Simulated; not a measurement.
# H2S (triplet): one geometry, many settings at distance H1–H2 along a hydrogen transfer = 0.916 Å

What do other methods and options give for H2S (triplet) at this geometry, and how long do they take?

Computed with an electronic-structure code, Gaussian basis. Level: the settings change from run to run.

7 further runs of the same task are left out: 6 that didn't finish, 1 set aside as unsound or not needed.

## 1. The geometry

The geometry derives from fragments relaxed apart (PBE0/def2-TZVP) and kept rigid, so it is no stationary point. A hydrogen atom is moved between rigid fragments.

3 atoms, charge 0, spin multiplicity 3.

Atoms are counted from 1 here; the program's logs count them from 0.

No contacts short enough for the rule that draws bonds.

Coordinates:

```xyz
3

H     0.0000    0.0000   -1.2130
H     0.0000    0.0000   -0.2970
S     0.0000    0.0000    1.5100
```

## 2. MRCISD+Q(relaxed)(6,6)/6-31G

Input file in.yaml:

```yaml
crystal:
  periodic: [false, false, false]
  atoms:
    - {symbol: H, position_ang: [0.000000, 0.000000, -1.213000]}
    - {symbol: H, position_ang: [0.000000, 0.000000, -0.297000]}
    - {symbol: S, position_ang: [0.000000, 0.000000, 1.510000]}
basis:
  gaussian: {orbitals: 6-31G, point_charges: [{charge: 1.00, position_ang: [2.756, -0.500, 0.023]}]}
magnetization: {spin_polarized: false, initial_magnetization: 2}
correlation: {method: fic_mrcisd_q_relaxed, electrons: all, active_space: {window: {electrons: 6, orbitals: 6}}}
```

Command:

```bash
$ dft run in.yaml --threads 1 --pin off --events-out ev --progress --plain --max-ram 2393MiB
```

Standard output, cut to the lines that bear on the results:

```text
Functional definition: HF
  name "HF"
  cite "Fock, Z. Phys. 61, 126 (1930) doi:10.1007/BF01340294"
  parent pbe
[...]
204 factors; integrals over basis functions are off by at most 7.4e-4 eV
[...]
mean field -10845.49760677 eV, -398.5646857063 hartree, gradient 1.6e-6 eV, S^2 2.000000; 9 other end points of the search recorded, 0 dependent functions left out
reference -10845.49760677 eV, -398.5646857063 hartree; 10, 8 occupied and 7, 9 virtual orbitals, 204 factors
state -10846.37146062 eV, -398.5967992432 hartree
contracted CI cycle   1: correlation -0.00000000 eV, -0.0000000000 hartree, residual 7.88e0 eV
contracted CI cycle   2: correlation -0.73616179 eV, -0.0270534469 hartree, residual 1.74e0 eV
contracted CI cycle   3: correlation -0.77359472 eV, -0.0284290815 hartree, residual 4.44e-1 eV
contracted CI cycle   4: correlation -0.77760114 eV, -0.0285763149 hartree, residual 1.90e-1 eV
contracted CI cycle   5: correlation -0.77824882 eV, -0.0286001166 hartree, residual 7.63e-2 eV
contracted CI cycle   6: correlation -0.77836730 eV, -0.0286044708 hartree, residual 3.83e-2 eV
contracted CI cycle   7: correlation -0.77839863 eV, -0.0286056222 hartree, residual 2.00e-2 eV
contracted CI cycle   8: correlation -0.77840989 eV, -0.0286060359 hartree, residual 1.37e-2 eV
contracted CI cycle   9: correlation -0.77841833 eV, -0.0286063461 hartree, residual 1.51e-2 eV
contracted CI cycle  10: correlation -0.77842510 eV, -0.0286065949 hartree, residual 9.78e-3 eV
contracted CI cycle  11: correlation -0.77842698 eV, -0.0286066639 hartree, residual 4.51e-3 eV
contracted CI cycle  12: correlation -0.77842733 eV, -0.0286066768 hartree, residual 1.79e-3 eV
state -10846.37146062 eV, -398.5967992432 hartree; corrected -10847.16264044 eV, -398.6258745654 hartree
Total energy: -10847.16264044 eV, -398.6258745654 hartree
```

Wall time 0.9 s (1 thread of Arm Neoverse V1, shared host).

From the report: 400 determinants; active occupations 1.99, 1.96, 1.00, 1.00, 0.04, 0.01.

## 3. CCSD on ROHF/6-31G

Input file in.yaml:

```yaml
crystal:
  periodic: [false, false, false]
  atoms:
    - {symbol: H, position_ang: [0.000000, 0.000000, -1.213000]}
    - {symbol: H, position_ang: [0.000000, 0.000000, -0.297000]}
    - {symbol: S, position_ang: [0.000000, 0.000000, 1.510000]}
basis:
  gaussian: {orbitals: 6-31G}
magnetization: {spin_polarized: false, initial_magnetization: 2}
correlation: {method: ccsd, electrons: valence}
output: {forces: true}
```

Same command.

Standard output, cut to the lines that bear on the results:

```text
Functional definition: HF
  name "HF"
  cite "Fock, Z. Phys. 61, 126 (1930) doi:10.1007/BF01340294"
  parent pbe
[...]
204 factors; integrals over basis functions are off by at most 7.4e-4 eV
[...]
mean field -10845.23118821 eV, -398.5548950049 hartree, gradient 3.3e-6 eV, S^2 2.000000; 9 other end points of the search recorded, 0 dependent functions left out
[...]
determinant -10845.23118821 eV, -398.5548950049 hartree, with singles and doubles -10846.82131268 eV, -398.6133310015 hartree
determinant -10844.81498656 eV, -398.5395998763 hartree, with singles and doubles -10846.22465903 eV, -398.5914043843 hartree
5 core orbitals not correlated: weight in the atoms' cores, before any rotation towards them, 1.000 or more for the frozen orbitals, at most 0.000 for the correlated occupied ones
reference -10845.23118821 eV, -398.5548950049 hartree; 5, 3 occupied and 7, 9 virtual orbitals, 204 factors
second order -1.09986831 eV of doubles, -0.03866723 eV of singles
cycle   1  -1.59005316 eV  change    7.1e-5 eV  update   2.7e-4
[...]
cycle   9  -1.59009656 eV  change   -1.8e-7 eV  update   1.2e-7
[...]
Total energy: -10846.82128477 eV, -398.6133299756 hartree
Atom 0 at     0.000000     0.000000    -1.213000 Å, force    -0.000000    -0.000000     2.473341 eV/Å
Atom 1 at     0.000000     0.000000    -0.297000 Å, force     0.000000    -0.000000    -3.724338 eV/Å
Atom 2 at     0.000000     0.000000     1.510000 Å, force    -0.000000     0.000000     1.250997 eV/Å
Dipole moment:     0.000000     0.000000    -0.097706 e Å
```

Wall time 0.42 s (1 thread of Arm Neoverse V1, shared host).

From the report: correlation -1.5901 eV; T1 0.024; largest double amplitude 0.08.

## 4. CCSD(T) on UHF/def2-SVP

Input file in.yaml:

```yaml
crystal:
  periodic: [false, false, false]
  atoms:
    - {symbol: H, position_ang: [0.000000, 0.000000, -1.213000]}
    - {symbol: H, position_ang: [0.000000, 0.000000, -0.297000]}
    - {symbol: S, position_ang: [0.000000, 0.000000, 1.510000]}
basis:
  gaussian: {orbitals: def2-SVP}
magnetization: {spin_polarized: true, initial_magnetization: 2}
correlation: {method: ccsd_t, electrons: all}
```

Same command.

Standard output, cut to the lines that bear on the results:

```text
Functional definition: HF
  name "HF"
  cite "Fock, Z. Phys. 61, 126 (1930) doi:10.1007/BF01340294"
  parent pbe
[...]
264 factors; integrals over basis functions are off by at most 1.2e-3 eV
[...]
mean field -10842.66370229 eV, -398.4605416379 hartree, gradient 1.5e-6 eV, S^2 2.032752; 8 other end points of the search recorded, 0 dependent functions left out
determinant -10842.66370229 eV, -398.4605416379 hartree, with singles and doubles -10846.76707855 eV, -398.6113379340 hartree
determinant -10842.23394838 eV, -398.4447484730 hartree, with singles and doubles -10846.32856870 eV, -398.5952229943 hartree
determinant -10842.66370229 eV, -398.4605416379 hartree, with singles and doubles -10846.76698192 eV, -398.6113343829 hartree
determinant -10842.23394838 eV, -398.4447484730 hartree, with singles and doubles -10846.32851943 eV, -398.5952211835 hartree
reference -10842.66370229 eV, -398.4605416379 hartree; 10, 8 occupied and 18, 20 virtual orbitals, 264 factors
second order -3.37269233 eV of doubles, -0.00000000 eV of singles
cycle   1  -4.10327955 eV  change    8.0e-8 eV  update   1.5e-6
perturbative correction -0.05968829 eV, -0.0021935042 hartree
Total energy: -10846.82667013 eV, -398.6135278841 hartree
```

It took 2 s on 1 thread of Arm Neoverse V1, shared host.

From the report: ⟨S²⟩ of the determinant 2.033 (pure triplet: 2.00); correlation -4.1630 eV; T1 0.009; largest double amplitude 0.07.

## 5. CCSD(T) on ROHF/6-31G

Changes to in.yaml since step 4:

```diff
@@ -7,4 +7,5 @@
 basis:
-  gaussian: {orbitals: def2-SVP}
-magnetization: {spin_polarized: true, initial_magnetization: 2}
+  gaussian: {orbitals: 6-31G}
+magnetization: {spin_polarized: false, initial_magnetization: 2}
 correlation: {method: ccsd_t, electrons: all}
+scf: {lower_state_search: off}
```

Launched as before.

Standard output, cut to the lines that bear on the results:

```text
Functional definition: HF
  name "HF"
  cite "Fock, Z. Phys. 61, 126 (1930) doi:10.1007/BF01340294"
  parent pbe
[...]
204 factors; integrals over basis functions are off by at most 7.4e-4 eV
[...]
mean field -10845.23118821 eV, -398.5548950049 hartree, gradient 3.3e-6 eV, S^2 2.000000; 0 other end points of the search recorded, 0 dependent functions left out
reference -10845.23118821 eV, -398.5548950049 hartree; 10, 8 occupied and 7, 9 virtual orbitals, 204 factors
second order -1.17797751 eV of doubles, -0.03890353 eV of singles
cycle   1  -1.49366057 eV  change   -2.7e-1 eV  update   4.8e-2
[...]
cycle   9  -1.66172532 eV  change    9.5e-6 eV  update   1.2e-5
perturbative correction -0.01337542 eV, -0.0004915377 hartree
Total energy: -10846.90628895 eV, -398.6164538216 hartree
Checks for a lower state left out: stability, starts, cluster_reference, orbital_swaps, neighbouring_geometries, increment
```

It took 0.3 s on 1 thread of Arm Neoverse V1, shared host.

From the report: correlation -1.6751 eV; T1 0.016; largest double amplitude 0.08.

## 6. NEVPT2(2,8)/6-31G

Changes to in.yaml since step 5:

```diff
@@ -7,5 +7,5 @@
 basis:
-  gaussian: {orbitals: 6-31G}
+  gaussian: {orbitals: 6-31G, point_charges: [{charge: -0.50, position_ang: [3.435, 0.133, -0.585]}]}
 magnetization: {spin_polarized: false, initial_magnetization: 2}
-correlation: {method: ccsd_t, electrons: all}
-scf: {lower_state_search: off}
+correlation: {method: sc_nevpt2, electrons: all, active_space: {window: {electrons: 2, orbitals: 8}}}
+scf: {lower_state_search: full}
```

Launched as before.

Standard output, cut to the lines that bear on the results:

```text
Functional definition: HF
  name "HF"
  cite "Fock, Z. Phys. 61, 126 (1930) doi:10.1007/BF01340294"
  parent pbe
[...]
204 factors; integrals over basis functions are off by at most 7.4e-4 eV
[...]
mean field -10845.27882907 eV, -398.5566457742 hartree, gradient 7.5e-6 eV, S^2 2.000000; 13 other end points of the search recorded, 0 dependent functions left out
reference -10845.27882907 eV, -398.5566457742 hartree; 10, 8 occupied and 7, 9 virtual orbitals, 204 factors
state -10845.31301889 eV, -398.5579022269 hartree
state -10845.31301889 eV, -398.5579022269 hartree; corrected -10846.40571967 eV, -398.5980582402 hartree
WARN: 4 active orbitals are nearly empty or full. The corrections depend on them more than the energy does, and are more stable in an active space without them
Total energy: -10846.40571967 eV, -398.5980582402 hartree
```

Run time: 0.78 s. Hardware: 1 thread of Arm Neoverse V1, shared host.

From the report: 64 determinants; active occupations 1.00, 1.00, 0.00, 0.00, 0.00, 0.00, 0.00, 0.00. The report marks this result as in doubt.

## 7. BCCD(T) on ROHF/6-31G*

Input file in.yaml:

```yaml
crystal:
  periodic: [false, false, false]
  atoms:
    - {symbol: H, position_ang: [0.000000, 0.000000, -1.213000]}
    - {symbol: H, position_ang: [0.000000, 0.000000, -0.297000]}
    - {symbol: S, position_ang: [0.000000, 0.000000, 1.510000]}
basis:
  gaussian: {orbitals: "6-31G*", fitting: {mean_field: def2-universal-jkfit}}
magnetization: {spin_polarized: false, initial_magnetization: 2}
correlation: {method: bccd_t, electrons: outside_noble_gas}
```

Launched as before.

Standard output, cut to the lines that bear on the results:

```text
Functional definition: HF
  name "HF"
  cite "Fock, Z. Phys. 61, 126 (1930) doi:10.1007/BF01340294"
  parent pbe
[...]
164 factors; integrals over basis functions are off by at most 9.2e-2 eV
[...]
mean field -10845.31540987 eV, -398.5579900938 hartree, gradient 3.8e-7 eV, S^2 2.000000; 8 other end points of the search recorded, 0 dependent functions left out
[...]
determinant -10845.31540987 eV, -398.5579900938 hartree, with singles and doubles -10848.96247500 eV, -398.6920172655 hartree
determinant -10844.90202345 eV, -398.5427984230 hartree, with singles and doubles -10848.40876658 eV, -398.6716688562 hartree
5 core orbitals not correlated: weight in the atoms' cores, before any rotation towards them, 1.000 or more for the frozen orbitals, at most 0.000 for the correlated occupied ones
reference -10845.31540987 eV, -398.5579900938 hartree; 5, 3 occupied and 13, 15 virtual orbitals, 164 factors
second order -2.81804740 eV of doubles, -0.09785124 eV of singles
cycle   1  -3.65104002 eV  change   -4.0e-3 eV  update   5.6e-3
[...]
cycle   8  -3.64651111 eV  change   -7.0e-6 eV  update   5.3e-6
perturbative correction -0.05527218 eV, -0.0020312152 hartree
Total energy: -10849.01719316 eV, -398.6940281206 hartree
```

Wall time 0.6 s (1 thread of Arm Neoverse V1, shared host).

From the report: correlation -3.7018 eV; largest double amplitude 0.08.

## 8. NEVPT2(4,6)/6-31G

Input file in.yaml:

```yaml
crystal:
  periodic: [false, false, false]
  atoms:
    - {symbol: H, position_ang: [0.000000, 0.000000, -1.213000]}
    - {symbol: H, position_ang: [0.000000, 0.000000, -0.297000]}
    - {symbol: S, position_ang: [0.000000, 0.000000, 1.510000]}
basis:
  gaussian: {orbitals: 6-31G}
magnetization: {spin_polarized: false, initial_magnetization: 2}
correlation: {method: sc_nevpt2, electrons: all, active_space: {window: {electrons: 4, orbitals: 6}}}
```

Same command.

Standard output, cut to the lines that bear on the results:

```text
Functional definition: HF
  name "HF"
  cite "Fock, Z. Phys. 61, 126 (1930) doi:10.1007/BF01340294"
  parent pbe
[...]
204 factors; integrals over basis functions are off by at most 7.4e-4 eV
[...]
mean field -10845.23118821 eV, -398.5548950049 hartree, gradient 3.3e-6 eV, S^2 2.000000; 9 other end points of the search recorded, 0 dependent functions left out
reference -10845.23118821 eV, -398.5548950049 hartree; 10, 8 occupied and 7, 9 virtual orbitals, 204 factors
state -10846.08307002 eV, -398.5862010842 hartree
state -10846.08307002 eV, -398.5862010842 hartree; corrected -10846.73170504 eV, -398.6100379814 hartree
state -10845.54262145 eV, -398.5663399656 hartree
state -10845.54262145 eV, -398.5663399656 hartree; corrected -10846.48767633 eV, -398.6010700918 hartree
state -10846.08307002 eV, -398.5862010842 hartree; corrected -10846.73170504 eV, -398.6100379814 hartree
Total energy: -10846.73170504 eV, -398.6100379814 hartree
```

Wall time 1.2 s (1 thread of Arm Neoverse V1, shared host).

From the report: 100 determinants; active occupations 1.96, 1.00, 1.00, 0.04, 0.00, 0.00.

## 9. CCSDT(Q) on UHF/6-31G

Input file in.yaml:

```yaml
crystal:
  periodic: [false, false, false]
  atoms:
    - {symbol: H, position_ang: [0.000000, 0.000000, -1.213000]}
    - {symbol: H, position_ang: [0.000000, 0.000000, -0.297000]}
    - {symbol: S, position_ang: [0.000000, 0.000000, 1.510000]}
basis:
  gaussian: {orbitals: 6-31G}
magnetization: {spin_polarized: true, initial_magnetization: 2}
correlation: {method: ccsdt_q, electrons: valence}
scf: {lower_state_search: off}
output: {forces: true}
```

Same command.

Standard output, cut to the lines that bear on the results:

```text
Functional definition: HF
  name "HF"
  cite "Fock, Z. Phys. 61, 126 (1930) doi:10.1007/BF01340294"
  parent pbe
[...]
323 factors; integrals over basis functions are off by at most 9.6e-8 eV
[...]
mean field -10845.35228643 eV, -398.5593452825 hartree, gradient 1.9e-6 eV, S^2 2.029682; 0 other end points of the search recorded, 0 dependent functions left out
5 core orbitals not correlated: weight in the atoms' cores, before any rotation towards them, 1.000 or more for the frozen orbitals, at most 0.000 for the correlated occupied ones
reference -10845.35228643 eV, -398.5593452825 hartree; 5, 3 occupied and 7, 9 virtual orbitals, 323 factors
second order -1.04669885 eV of doubles, -0.00000000 eV of singles
cycle   1  -1.30544884 eV  change   -2.6e-1 eV  update   4.5e-2
[...]
cycle  13  -1.48383404 eV  change    3.0e-7 eV  update   3.1e-7
perturbative correction -0.00013921 eV, -0.0000051159 hartree
[...]
Total energy: -10846.83625968 eV, -398.6138802935 hartree
Atom 0 at     0.000000     0.000000    -1.213000 Å, force     0.000000     0.000000     2.453335 eV/Å
Atom 1 at     0.000000     0.000000    -0.297000 Å, force     0.000000     0.000000    -3.686602 eV/Å
Atom 2 at     0.000000     0.000000     1.510000 Å, force     0.000000     0.000000     1.233268 eV/Å
Dipole moment:    -0.000000    -0.000000    -0.097298 e Å
Checks for a lower state left out: starts, cluster_reference, orbital_swaps, neighbouring_geometries, increment
```

Wall time 5 s (1 thread of Arm Neoverse V1, shared host).

From the report: ⟨S²⟩ of the determinant 2.030 (pure triplet: 2.00); correlation -1.4840 eV; T1 0.012; largest double amplitude 0.08.

## 10. The runs in one table

Where basis and cores are those of an earlier FCI/6-31G run (-10846.8363 eV), and the state is the same kind, the miss against it is given. † marks a result that the program doubts.

```tsv
level	correlated	functions	energy (eV)	from FCI (meV)	time
MRCISD+Q(relaxed)(6,6)/6-31G (beside a point charge)	all	17	-10847.1626		0.9 s
CCSD on ROHF/6-31G	valence	17	-10846.8213	15.0	0.42 s
CCSD(T) on UHF/def2-SVP	all	28	-10846.8267		2 s
CCSD(T) on ROHF/6-31G	all	17	-10846.9063		0.3 s
NEVPT2(2,8)/6-31G (beside a point charge) †	all	17	-10846.4057		0.78 s
BCCD(T) on ROHF/6-31G*	outside noble gas	23	-10849.0172		0.6 s
NEVPT2(4,6)/6-31G	all	17	-10846.7317		1.2 s
CCSDT(Q) on UHF/6-31G	valence	17	-10846.8363	0.0	5 s
```

## 11. Outcome

| quantity | value |
| --- | --- |
| runs | 8 |
| quickest | CCSD(T) on ROHF/6-31G, 0.3 s |
| slowest | CCSDT(Q) on UHF/6-31G, 5 s |

What this shows: Total energies in different bases, with other cores or another treatment of relativity can't be set against each other. CCSDT(Q) on UHF/6-31G took 17 times as long as CCSD(T) on ROHF/6-31G; the jobs differ in more than the method. Among the correlated runs with a miss given, it spans +0 to +15 meV.
